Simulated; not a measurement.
In the unnamed program at the PBE level (PAW), CuI in the zinc blende structure (F-43m) relaxes to a = 6.079 Å. Cu has 4 nearest neighbours from 2.63 Å (tetrahedral); I has 4 nearest neighbours from 2.63 Å (tetrahedral). Against the elements it lies at -0.14 eV/atom, with no fitted shifts.

It is gapped at this level: 1.10 eV (direct). The valence maximum lies at Γ and the conduction minimum at Γ. The screened hybrid HSE06 puts the gap at 2.61 eV. Gap from PBE with spin–orbit coupling: 0.95 eV. Electrons at the band edge weigh 0.15 mₑ (isotropic).

An equation-of-state fit gives a bulk modulus of 39.0 GPa. The relaxed-ion elastic constants in GPa are C11 = 50.8, C12 = 33.1, C44 = 21.7. The elastic constants imply a Debye temperature near 180 K. Perturbation theory gives ε∞ = 6.37. Letting the ions move raises it to ε0 = 8.08. Born charges are Cu +1.11, I -1.11 e. The phonon dispersion is stable (no imaginary branch). Without the LO–TO term the highest mode at Γ lies at 3.67 THz. Bader charges are Cu +0.31, I -0.31 e.

Measured, for comparison: gap (eV) 3.12 [temperature not stated; as given in arXiv:2211.14644] against 1.10 (0.95 with spin–orbit coupling); HSE06 2.61; a (Å) 6.053 [temperature not stated; as given in arXiv:2305.18931] against 6.079; B₀ (GPa) 36.6 [temperature not stated; as given in Abhijith M. Gopakumar, M. K. Gupta, R. Mittal et al., Physical Chemistry Chemical Physics (2017), arXiv:1612.07068] against 39.0. The calculation is for a static lattice.

The PBE relaxation kept the symmetry of its start. No spin polarisation was allowed. The references are the lowest solids computed at this level, not always the standard phases. Spin–orbit coupling is left out wherever it is not named.

Potentials: the later of the program's two PAW sets.
